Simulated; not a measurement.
According to PBEsol in a plane-wave PAW code, HfSi in the orthorhombic phase (Pnma; Si on 4c, Hf on 4c) relaxes to a = 6.822 Å, b = 3.759 Å, c = 5.202 Å. Against the elements it lies at -0.90 eV/atom, with no fitted shifts.

Electronic character: metallic (no gap). Gap from PBEsol with spin–orbit coupling: none (metallic).

The bulk modulus is 159 GPa. The highest mode at Γ lies at 410 cm^-1.

Measured, for comparison: ΔH_f (eV/atom) -0.73 [room temperature; 298 K; as given in Amanda Wang, Ryan Kingsbury, Matthew McDermott et al., Scientific Reports (2021), doi:10.1038/s41598-021-94550-5] against -0.90. The calculation is for a static lattice.

The workflow started from an entry of the Crystallography Open Database (COD). Its standing as an ambient phase is unchecked. Symmetry was held in the PBEsol relaxation; its stability against distortions is not shown here. The run is not spin-polarised. As this level gives no gap, phonon frequencies hold no LO–TO term and depend on the k-mesh and smearing (Fermi–Dirac, 0.1 eV here). The references are the lowest solids computed at this level, not always the standard phases. Scalar-relativistic: spin–orbit coupling is off unless named, which matters more the heavier the elements.

Potentials: the later of the program's two PAW sets.
